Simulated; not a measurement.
**BSi (doublet): correlated methods under varied settings at distance Si1–B2 = 2.117 Å**

What do other methods and options give for BSi (doublet) at this geometry, and how long do they take?

Program: an electronic-structure code, Gaussian basis. Level of theory: the settings change from run to run. These are calculated values, not measurements.

13 further runs of the same task are left out: 3 for a known fault of the program, 9 that didn't finish, 1 set aside as unsound or not needed.

## 1. The system

The geometry derives from a PBE0/def2-TZVP stationary point (not a proven minimum). One bond is set to the value named and the two fragments are kept rigid.

2 atoms, charge 0, spin multiplicity 2.

Atoms are counted from 1 here; the program's logs count them from 0.

Bond lengths: Si1–B2 2.117 Å.

## 2. MP2 on UHF/def2-SVP

in.yaml

```yaml
crystal:
  periodic: [false, false, false]
  atoms:
    - {symbol: Si, position_ang: [0.000000, 0.000000, 0.000000]}
    - {symbol: B, position_ang: [0.000000, 0.000000, 2.117000]}
basis:
  gaussian: {orbitals: def2-SVP}
magnetization: {spin_polarized: true, initial_magnetization: 1}
hamiltonian: {pseudopotentials: {relativity: none}}
correlation: {method: mp2, electrons: valence}
accuracy: high
output: {forces: true}
```

Run with:

```sh
$ dft run in.yaml --threads 1 --pin off --events-out ev --progress --plain --max-ram 2393MiB
```

Standard output, shortened:

```text
Functional definition: HF
  name "HF"
  cite "Fock, Z. Phys. 61, 126 (1930) doi:10.1007/BF01340294"
  parent pbe
[...]
552 factors; integrals over basis functions are off by at most 3.6e-9 eV
[...]
mean field -8525.79358191 eV, -313.3171351447 hartree, gradient 5.6e-8 eV, S^2 1.931930; 20 other end points of the search recorded, 0 dependent functions left out
6 core orbitals not correlated: weight in the atoms' cores, before any rotation towards them, 1.000 or more for the frozen orbitals, at most 0.000 for the correlated occupied ones
reference -8525.79358191 eV, -313.3171351447 hartree; 4, 3 occupied and 22, 23 virtual orbitals, 552 factors
second order -2.50793086 eV of doubles, -0.00000000 eV of singles
[...]
Total energy: -8528.30151276 eV, -313.4092999037 hartree
Atom 0 at     0.000000     0.000000     0.000000 Å, force     0.000000     0.000000     2.607659 eV/Å
Atom 1 at     0.000000     0.000000     2.117000 Å, force    -0.000000    -0.000000    -2.607659 eV/Å
Dipole moment:     0.126170     0.000000     0.103599 e Å
```

Wall time 2 s (1 thread of AMD EPYC 7B13, shared host).

From the report: ⟨S²⟩ of the determinant 1.932 (pure doublet: 0.75). The determinant is far from a pure spin state, so its energy mixes those of several spin states (harmless only where they are near-degenerate, as at dissociation).

## 3. NEVPT4(SD)(1,2)/6-31G*

in.yaml

```yaml
crystal:
  periodic: [false, false, false]
  atoms:
    - {symbol: Si, position_ang: [0.000000, 0.000000, 0.000000]}
    - {symbol: B, position_ang: [0.000000, 0.000000, 2.117000]}
basis:
  gaussian: {orbitals: "6-31G*"}
magnetization: {spin_polarized: false, initial_magnetization: 1}
correlation: {method: fic_nevpt4_sd, electrons: valence, active_space: {window: {electrons: 1, orbitals: 2}}}
accuracy: high
```

Launched as before.

Standard output, shortened:

```text
Functional definition: HF
  name "HF"
  cite "Fock, Z. Phys. 61, 126 (1930) doi:10.1007/BF01340294"
  parent pbe
[...]
589 factors; integrals over basis functions are off by at most 3.5e-9 eV
[...]
mean field -8527.28707378 eV, -313.3720199587 hartree, gradient 2.7e-8 eV, S^2 0.750000; 16 other end points of the search recorded, 0 dependent functions left out
reference -8527.28707378 eV, -313.3720199587 hartree; 10, 9 occupied and 24, 25 virtual orbitals, 589 factors
state -8527.28707378 eV, -313.3720199587 hartree
state -8527.28707378 eV, -313.3720199587 hartree; corrected -8531.19473774 eV, -313.5156239604 hartree
state -8527.24670927 eV, -313.3705365904 hartree
state -8527.24670927 eV, -313.3705365904 hartree; corrected -8531.56342675 eV, -313.5291730315 hartree
state -8527.24670927 eV, -313.3705365904 hartree; corrected -8531.56342675 eV, -313.5291730315 hartree
WARN: 1 active orbitals are nearly empty or full. The corrections depend on them more than the energy does, and are more stable in an active space without them
WARN: the results are in doubt because another end's mean lies 0.040 eV lower, and its corrected mean 0.369 eV higher
Total energy: -8531.56342675 eV, -313.5291730315 hartree
In doubt: another end's mean lies 0.040 eV lower, and its corrected mean 0.369 eV higher
```

It took 2.7 s on 1 thread of AMD EPYC 7B13, shared host.

From the report: 1 determinant; active occupations 1.00, 0.00. Mind the lines of doubt at the end of the log.

## 4. HF/cc-pVDZ

in.yaml

```yaml
crystal:
  periodic: [false, false, false]
  atoms:
    - {symbol: Si, position_ang: [0.000000, 0.000000, 0.000000]}
    - {symbol: B, position_ang: [0.000000, 0.000000, 2.117000]}
basis:
  gaussian: {orbitals: cc-pVDZ}
magnetization: {spin_polarized: true, initial_magnetization: 1}
hamiltonian: {xc: hf}
output: {forces: true, orbitals: {seedname: orbitals}}
```

Same command.

Standard output, shortened:

```text
Functional definition: HF
  name "HF"
  cite "Fock, Z. Phys. 61, 126 (1930) doi:10.1007/BF01340294"
  parent pbe
[...]
320 factors; integrals over basis functions are off by at most 8.7e-4 eV
[...]
mean field -8529.14756148 eV, -313.4403916206 hartree, gradient 8.5e-9 eV, S^2 1.829798; 6 other end points of the search recorded, 0 dependent functions left out
[...]
reference -8529.14756148 eV, -313.4403916206 hartree; 10, 9 occupied and 22, 23 virtual orbitals, 320 factors
Total energy: -8529.14756148 eV, -313.4403916206 hartree
Atom 0 at     0.000000     0.000000     0.000000 Å, force    -0.000000     0.000000     1.802665 eV/Å
Atom 1 at     0.000000     0.000000     2.117000 Å, force     0.000000    -0.000000    -1.802665 eV/Å
Dipole moment:     0.000000    -0.000000     0.100204 e Å
```

Wall time 1.1 s (1 thread of AMD EPYC 7B13, shared host).

From the report: ⟨S²⟩ of the determinant 1.830 (pure doublet: 0.75). The determinant is far from a pure spin state, so its energy mixes those of several spin states (harmless only where they are near-degenerate, as at dissociation).

## 5. CASSCF(1,7)/6-31G*

in.yaml

```yaml
crystal:
  periodic: [false, false, false]
  atoms:
    - {symbol: Si, position_ang: [0.000000, 0.000000, 0.000000]}
    - {symbol: B, position_ang: [0.000000, 0.000000, 2.117000]}
basis:
  gaussian: {orbitals: "6-31G*"}
magnetization: {spin_polarized: false, initial_magnetization: 1}
correlation: {active_space: {window: {electrons: 1, orbitals: 7}}}
output: {forces: true}
```

The command is unchanged.

Standard output, shortened:

```text
Functional definition: HF
  name "HF"
  cite "Fock, Z. Phys. 61, 126 (1930) doi:10.1007/BF01340294"
  parent pbe
[...]
308 factors; integrals over basis functions are off by at most 5.6e-4 eV
[...]
mean field -8527.28707174 eV, -313.3720198836 hartree, gradient 5.7e-6 eV, S^2 0.750000; 16 other end points of the search recorded, 0 dependent functions left out
reference -8527.28707174 eV, -313.3720198836 hartree; 10, 9 occupied and 24, 25 virtual orbitals, 308 factors
state -8527.28707174 eV, -313.3720198836 hartree
[...]
Total energy: -8527.28707174 eV, -313.3720198836 hartree
Atom 0 at     0.000000     0.000000     0.000000 Å, force    -0.000000    -0.000000    -0.340767 eV/Å
Atom 1 at     0.000000     0.000000     2.117000 Å, force     0.000000     0.000000     0.340767 eV/Å
Dipole moment:     0.000000    -0.000000    -0.275922 e Å
```

It took 2.3 s on 1 thread of AMD EPYC 7B13, shared host.

From the report: 7 determinants; active occupations 1.00, 0.00, 0.00, 0.00, 0.00, 0.00, 0.00. 

## 6. MRCISD+Q(3,7)/def2-SVP

in.yaml

```yaml
crystal:
  periodic: [false, false, false]
  atoms:
    - {symbol: Si, position_ang: [0.000000, 0.000000, 0.000000]}
    - {symbol: B, position_ang: [0.000000, 0.000000, 2.117000]}
basis:
  gaussian: {orbitals: def2-SVP}
magnetization: {spin_polarized: false, initial_magnetization: 1}
hamiltonian: {pseudopotentials: {relativity: scalar}}
correlation: {method: fic_mrcisd_q, electrons: outside_noble_gas, active_space: {window: {electrons: 3, orbitals: 7}}}
```

Launched as before.

Standard output, shortened:

```text
Functional definition: HF
  name "HF"
  cite "Fock, Z. Phys. 61, 126 (1930) doi:10.1007/BF01340294"
  parent pbe
[...]
310 factors; integrals over basis functions are off by at most 1.4e-3 eV
[...]
mean field -8539.68938063 eV, -313.8277963288 hartree, gradient 2.0e-6 eV, S^2 0.750000; 16 other end points of the search recorded, 0 dependent functions left out
reference -8539.68938063 eV, -313.8277963288 hartree; 10, 9 occupied and 22, 23 virtual orbitals, 310 factors
state -8540.93651284 eV, -313.8736275922 hartree
contracted CI cycle   1: correlation 0.00000000 eV, 0.0000000000 hartree, residual 1.04e1 eV
contracted CI cycle   2: correlation -2.62173915 eV, -0.0963471366 hartree, residual 2.51e0 eV
contracted CI cycle   3: correlation -2.78869928 eV, -0.1024828085 hartree, residual 1.02e0 eV
contracted CI cycle   4: correlation -2.81426339 eV, -0.1034222721 hartree, residual 4.42e-1 eV
[...]
contracted CI cycle   8: correlation -3.28982205 eV, -0.1208987302 hartree, residual 6.50e-3 eV
contracted CI cycle   9: correlation -3.28982311 eV, -0.1208987695 hartree, residual 2.40e-3 eV
contracted CI cycle  10: correlation -3.28982326 eV, -0.1208987748 hartree, residual 8.54e-4 eV
contracted CI cycle  11: correlation -3.28982328 eV, -0.1208987756 hartree, residual 3.50e-4 eV
contracted CI cycle  12: correlation -3.28982328 eV, -0.1208987758 hartree, residual 1.74e-4 eV
state -8540.79054490 eV, -313.8682633695 hartree; corrected -8544.45090916 eV, -314.0027792746 hartree
state -8540.79054490 eV, -313.8682633695 hartree; corrected -8544.45090916 eV, -314.0027792746 hartree
the orbitals are reached from a further start. From the first start the search ends at -8540.93584434 eV, -313.8736030252 hartree
WARN: the results are in doubt because another end's mean lies 0.146 eV lower, and its corrected mean 0.422 eV higher
Total energy: -8544.45090916 eV, -314.0027792746 hartree
Relativity: scalar
In doubt: another end's mean lies 0.146 eV lower, and its corrected mean 0.422 eV higher
```

Run time: 6 s. Hardware: 1 thread of AMD EPYC 7B13, shared host.

From the report: 36 determinants; active occupations 1.05, 0.99, 0.78, 0.10, 0.07, 0.01, 0.00. The program marks this result as in doubt; its last lines say why.

## 7. CISD/cc-pCVTZ

in.yaml

```yaml
crystal:
  periodic: [false, false, false]
  atoms:
    - {symbol: Si, position_ang: [0.000000, 0.000000, 0.000000]}
    - {symbol: B, position_ang: [0.000000, 0.000000, 2.117000]}
basis:
  gaussian: {orbitals: cc-pCVTZ}
magnetization: {spin_polarized: false, initial_magnetization: 1}
correlation: {active_space: {ras: {orbitals: [3, 1, 92], electrons: 7, max_holes: 2, max_particles: 2}, fixed_orbitals: true}}
accuracy: high
scf: {lower_state_search: off}
```

Launched as before.

Standard output, shortened:

```text
Functional definition: HF
  name "HF"
  cite "Fock, Z. Phys. 61, 126 (1930) doi:10.1007/BF01340294"
  parent pbe
[...]
1308 factors; integrals over basis functions are off by at most 3.0e-9 eV
[...]
mean field -8528.32861447 eV, -313.4102958731 hartree, gradient 2.3e-8 eV, S^2 0.750000; 0 other end points of the search recorded, 0 dependent functions left out
reference -8528.32861447 eV, -313.4102958731 hartree; 10, 9 occupied and 92, 93 virtual orbitals, 1308 factors
state -8532.82638229 eV, -313.5755857918 hartree
Total energy: -8532.82638229 eV, -313.5755857918 hartree
Checks for a lower state left out: stability, starts, cluster_reference, orbital_swaps, neighbouring_geometries, increment
```

Wall time 9.5 s (1 thread of AMD EPYC 7B13, shared host); peak memory 0.44 GiB.

From the report: 57,725 determinants.

## 8. CCSD(T) on ROHF/cc-pVDZ

in.yaml

```yaml
crystal:
  periodic: [false, false, false]
  atoms:
    - {symbol: Si, position_ang: [0.000000, 0.000000, 0.000000]}
    - {symbol: B, position_ang: [0.000000, 0.000000, 2.117000]}
basis:
  gaussian: {orbitals: cc-pVDZ}
magnetization: {spin_polarized: false, initial_magnetization: 1}
correlation: {method: ccsd_t, electrons: all}
```

Same command.

Standard output, shortened:

```text
Functional definition: HF
  name "HF"
  cite "Fock, Z. Phys. 61, 126 (1930) doi:10.1007/BF01340294"
  parent pbe
[...]
320 factors; integrals over basis functions are off by at most 8.7e-4 eV
[...]
mean field -8527.99628298 eV, -313.3980829159 hartree, gradient 1.7e-7 eV, S^2 0.750000; 17 other end points of the search recorded, 0 dependent functions left out
[...]
determinant -8527.99628298 eV, -313.3980829159 hartree, with singles and doubles -8532.38016437 eV, -313.5591875858 hartree
determinant -8527.90723677 eV, -313.3948105282 hartree, with singles and doubles -8532.59532564 eV, -313.5670946164 hartree
determinant -8526.94335273 eV, -313.3593884429 hartree, with singles and doubles -8532.31904169 eV, -313.5569413686 hartree
determinant -8524.74203017 eV, -313.2784913311 hartree, with singles and doubles -8529.41421821 eV, -313.4501910745 hartree
determinant -8522.21634813 eV, -313.1856742281 hartree, with singles and doubles -8528.48710286 eV, -313.4161202140 hartree
determinant -8527.99628298 eV, -313.3980829159 hartree, with singles and doubles -8532.38428642 eV, -313.5593390683 hartree
determinant -8527.90723677 eV, -313.3948105282 hartree, with singles and doubles -8532.59594835 eV, -313.5671175005 hartree
determinant -8526.94335273 eV, -313.3593884429 hartree, with singles and doubles -8532.32058609 eV, -313.5569981244 hartree
[...]
unrestricted determinant -8529.14756148 eV, -313.4403916206 hartree, S^2 1.8298
reference -8527.90723677 eV, -313.3948105282 hartree; 10, 9 occupied and 22, 23 virtual orbitals, 320 factors
second order -3.63003529 eV of doubles, -0.06902712 eV of singles
cycle   1  -4.68871107 eV  change    5.0e-7 eV  update   3.5e-6
perturbative correction -0.27188782 eV, -0.0099916930 hartree
Total energy: -8532.86783566 eV, -313.5771091751 hartree
```

Wall time 6.5 s (1 thread of AMD EPYC 7B13, shared host).

From the report: correlation -4.9606 eV; T1 0.029; largest double amplitude 0.18.

## 9. NEVPT2(3,10)/def2-SVPD

in.yaml: that of step 8 with these lines changed.

```diff
@@ -6,4 +6,4 @@
 basis:
-  gaussian: {orbitals: cc-pVDZ}
+  gaussian: {orbitals: def2-SVPD}
 magnetization: {spin_polarized: false, initial_magnetization: 1}
-correlation: {method: ccsd_t, electrons: all}
+correlation: {method: sc_nevpt2, electrons: valence, active_space: {window: {electrons: 3, orbitals: 10}}}
```

Launched as before.

Standard output, shortened:

```text
Functional definition: HF
  name "HF"
  cite "Fock, Z. Phys. 61, 126 (1930) doi:10.1007/BF01340294"
  parent pbe
[...]
429 factors; integrals over basis functions are off by at most 9.8e-4 eV
[...]
mean field -8524.76914448 eV, -313.2794877635 hartree, gradient 1.4e-6 eV, S^2 0.750000; 16 other end points of the search recorded, 0 dependent functions left out
reference -8524.76914448 eV, -313.2794877635 hartree; 10, 9 occupied and 34, 35 virtual orbitals, 429 factors
state -8526.10407261 eV, -313.3285454675 hartree
state -8526.10407261 eV, -313.3285454675 hartree; corrected -8528.31252778 eV, -313.4097046980 hartree
state -8525.92204605 eV, -313.3218561149 hartree
state -8525.92204605 eV, -313.3218561149 hartree; corrected -8528.74124527 eV, -313.4254597754 hartree
state -8525.92204605 eV, -313.3218561149 hartree; corrected -8528.74124527 eV, -313.4254597754 hartree
the orbitals are reached from a further start. From the first start the search ends at -8526.10340263 eV, -313.3285208463 hartree
WARN: the results are in doubt because another end's mean lies 0.182 eV lower, and its corrected mean 0.429 eV higher
Total energy: -8528.74124527 eV, -313.4254597754 hartree
In doubt: another end's mean lies 0.182 eV lower, and its corrected mean 0.429 eV higher
```

It took 20 s on 1 thread of AMD EPYC 7B13, shared host.

From the report: 228 determinants; active occupations 0.99, 0.92, 0.92, 0.08, 0.08, 0.01, 0.00, 0.00, 0.00, 0.00. Mind the lines of doubt at the end of the log.

## 10. CCSDT(Q)/B on UHF/def2-mTZVP

in.yaml

```yaml
crystal:
  periodic: [false, false, false]
  atoms:
    - {symbol: Si, position_ang: [0.000000, 0.000000, 0.000000]}
    - {symbol: B, position_ang: [0.000000, 0.000000, 2.117000]}
basis:
  gaussian: {orbitals: def2-mTZVP}
magnetization: {spin_polarized: true, initial_magnetization: 1}
correlation: {method: ccsdt_q_b, electrons: valence}
```

Launched as before.

Standard output, shortened:

```text
Functional definition: HF
  name "HF"
  cite "Fock, Z. Phys. 61, 126 (1930) doi:10.1007/BF01340294"
  parent pbe
[...]
624 factors; integrals over basis functions are off by at most 2.1e-7 eV
[...]
mean field -8529.04712373 eV, -313.4367006014 hartree, gradient 2.5e-6 eV, S^2 1.914490; 32 other end points of the search recorded, 0 dependent functions left out
determinant -8529.04712373 eV, -313.4367006014 hartree, with singles and doubles -8532.49912947 eV, -313.5635594725 hartree
determinant -8529.03838714 eV, -313.4363795376 hartree, with singles and doubles -8532.58406322 eV, -313.5666807301 hartree
determinant -8529.03434733 eV, -313.4362310772 hartree, with singles and doubles -8532.56505333 eV, -313.5659821295 hartree
determinant -8528.93359460 eV, -313.4325284828 hartree, with singles and doubles -8532.54157179 eV, -313.5651191990 hartree
[...]
determinant -8528.09120462 eV, -313.4015712220 hartree, with singles and doubles -8532.08820298 eV, -313.5484582026 hartree
determinant -8527.99087749 eV, -313.3978842681 hartree, with singles and doubles -8532.12132137 eV, -313.5496752809 hartree
6 core orbitals not correlated: weight in the atoms' cores, before any rotation towards them, 1.000 or more for the frozen orbitals, at most 0.000 for the correlated occupied ones
reference -8529.03838714 eV, -313.4363795376 hartree; 4, 3 occupied and 31, 32 virtual orbitals, 624 factors
second order -2.61288915 eV of doubles, -0.00000000 eV of singles
cycle   1  -3.11900381 eV  change   -5.1e-1 eV  update   1.0e-1
[...]
cycle  29  -4.12443487 eV  change   -5.0e-8 eV  update   5.9e-7
perturbative correction -0.18502935 eV, -0.0067997030 hartree
WARN: the results are in doubt because among natural orbitals full CI differs from the method by +0.970 eV
Total energy: -8533.34785136 eV, -313.5947494264 hartree
In doubt: among natural orbitals full CI differs from the method by +0.970 eV
```

It took 22 s on 1 thread of AMD EPYC 7B13, shared host.

From the report: ⟨S²⟩ of the determinant 1.825 (pure doublet: 0.75); correlation -4.3095 eV; T1 0.053; largest double amplitude 0.55. The determinant is far from a pure spin state, so its energy mixes those of several spin states (harmless only where they are near-degenerate, as at dissociation). The program marks this result as in doubt; its last lines say why.

## 11. All runs side by side

 † marks a result that the program doubts.

| level | correlated | functions | energy (eV) | time |
| --- | --- | --- | --- | --- |
| MP2 on UHF/def2-SVP | valence | 32 | -8528.3015 | 2 s |
| NEVPT4(SD)(1,2)/6-31G* † | valence | 34 | -8531.5634 | 2.7 s |
| HF/cc-pVDZ |  | 32 | -8529.1476 | 1.1 s |
| CASSCF(1,7)/6-31G* |  | 34 | -8527.2871 | 2.3 s |
| MRCISD+Q(3,7)/def2-SVP (relativity set) † | outside noble gas | 32 | -8544.4509 | 6 s |
| CISD/cc-pCVTZ | valence | 102 | -8532.8264 | 9.5 s |
| CCSD(T) on ROHF/cc-pVDZ | all | 32 | -8532.8678 | 6.5 s |
| NEVPT2(3,10)/def2-SVPD † | valence | 44 | -8528.7412 | 20 s |
| CCSDT(Q)/B on UHF/def2-mTZVP † | valence | 41 | -8533.3479 | 22 s |

## 12. What came out

| quantity | value |
| --- | --- |
| runs | 9 |
| quickest | HF/cc-pVDZ, 1.1 s |
| slowest | CCSDT(Q)/B on UHF/def2-mTZVP †, 22 s |

What this shows: Total energies in different bases, with other cores or another treatment of relativity can't be set against each other. CCSDT(Q)/B on UHF/def2-mTZVP † took 19 times as long as HF/cc-pVDZ; the jobs differ in more than the method.
